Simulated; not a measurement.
We consider rock-salt SrSe, described by HSE06 (plane waves, PAW).

Run with plane-wave cutoff 460 eV, 8×8×8 k mesh, Fermi–Dirac smearing 0.01 eV, scalar-relativistic PAW data made under PBE.

Results at a series of volumes:

```json
[
 {"V (Å³/atom)": "29.297", "E − E_lowest (meV/atom)": "10.98", "P (GPa)": "2.477"},
 {"V (Å³/atom)": "30.068", "E − E_lowest (meV/atom)": "2.33", "P (GPa)": "1.144"},
 {"V (Å³/atom)": "30.559", "E − E_lowest (meV/atom)": "0.00", "P (GPa)": "0.382"},
 {"V (Å³/atom)": "31.610", "E − E_lowest (meV/atom)": "2.31", "P (GPa)": "-1.047"},
 {"V (Å³/atom)": "32.381", "E − E_lowest (meV/atom)": "9.55", "P (GPa)": "-1.945"}
]
```

Task: Estimate the bulk modulus from the pressures at 30.559 and 31.610 Å³/atom, and compare it with a fit to all energies.

Result: B = −V dP/dV. Between V = 30.559 and 31.610 Å³/atom, dP/dV = (-1.047 − (0.382))/(31.610 − 30.559) = -1.36 GPa per Å³/atom; at the midpoint 31.084 Å³/atom this gives B ≈ 42.3 GPa. The third-order Birch–Murnaghan fit gives V0 = 30.823 Å³/atom, B0 = 43.8 GPa, B′ = 4.2, which lies 4 % above that estimate.

Measured, for comparison: equilibrium volume per atom 30.28 Å³/atom (room temperature, not corrected to a static lattice; as tabulated in Lucero et al. (2012), arXiv:1111.4515). Computed less measured: equilibrium volume per atom +1.8 %.

The computed numbers hold no vibrational or temperature effects.

Cost on a shared machine: very roughly 17 core-minutes.
